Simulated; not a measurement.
Data sheet: Ag2O (DFT)

Ag$_{2}$O in space group Pn-3m (No. 224; Ag on 4c, O on 2a), a = 4.7566 Å, b = 4.7566 Å, c = 4.7566 Å, α = 90.00°, β = 90.00°, γ = 90.00°.

Space group Pn-3m (No. 224); conventional cell a = 4.757 Å, b = 4.757 Å, c = 4.757 Å, α = 90.00°, β = 90.00°, γ = 90.00°.

Method: DFT-r²SCAN with PAW potentials. Structure relaxed to zero pressure with the same functional. Other levels are named where they apply.

Cell and energy:

```json
{
 "volume_per_atom": "17.94 Å³",
 "density": "7.15 g/cm³",
 "Formation energy from the elements (no fitted shifts)": "-0.14 eV/atom"
}
```

Electronic structure:

```json
{
  "band_gap": "0.24 eV (direct)",
  "valence_band_maximum": "at Γ",
  "conduction_band_minimum": "at Γ",
  "electron_effective_mass": "0.52 mₑ (isotropic)",
  "Electron effective mass with spin–orbit coupling": "0.53 mₑ (isotropic)",
  "Hole effective mass, band 1 of 3 at the edge": "2.2 along [100], 2.2 along [110], 1.9 along [111] (mₑ)",
  "Hole effective mass, band 2 of 3 at the edge": "2.2 along [100], 0.64 along [110], 0.40 along [111] (mₑ)",
  "Hole effective mass, band 3 of 3 at the edge": "0.21 along [100], 0.28 along [110], 0.40 along [111] (mₑ)",
  "Hole effective mass with spin–orbit coupling": "0.51 mₑ (isotropic)",
  "HSE06 gap on the r²SCAN cell": "1.14 eV",
  "Gap with spin–orbit coupling": "0.10 eV"
}
```

Mechanics:

```json
{
 "Bulk modulus (Birch–Murnaghan fit)": "82.7 GPa",
 "Pressure derivative B′": "5.1",
 "Elastic constants (relaxed ions, GPa)": "C11 = 83.7, C12 = 82.4, C44 = -0.9",
 "mechanical_stability": "marginal (the smallest eigenvalue of C is near zero)"
}
```

Dielectric response:

```json
{
 "Electronic dielectric constant ε∞ (DFPT)": "6.33",
 "Static dielectric constant ε0 (ions relaxed, cell fixed)": "6.96",
 "Born charges (a third of the trace)": "Ag +0.81, O -1.63 e"
}
```

Phonons:

```json
{
 "Highest zone-centre frequency (without LO–TO term)": "549 cm⁻¹",
 "zone_centre_stability": "no imaginary mode at Γ"
}
```

Charges:

```json
{
 "bader_charges": "Ag +0.51, O -1.02 e"
}
```

Measured values beside these (the calculation is for a static lattice, so differences also hold thermal and zero-point effects unless the basis says static lattice):

```tsv
quantity	measured	r²SCAN	basis and source
gap (eV)	1.20	0.24 (0.10 with spin–orbit coupling); HSE06 1.14	photoconductivity; temperature not stated; as given in Jiangang He, Cesare Franchini, Journal of Physics Condensed Matter (2017), arXiv:1706.08159
a (Å)	4.745	4.757	0 K or low temperature; 15 K; as given in M. K. Gupta, R. Mittal, S. L. Chaplot et al., Journal of Applied Physics (2014), arXiv:1311.4701
ΔH_f (eV/atom)	-0.11	-0.14	room temperature; 298 K; as given in arXiv:1811.08952
```

The r²SCAN relaxation kept the symmetry of its start. No spin polarisation was allowed. The references are the lowest solids computed at this level, not always the standard phases (solids in place of the gases). Spin–orbit coupling is left out wherever it is not named.

Potentials: the later of the program's two PAW sets.
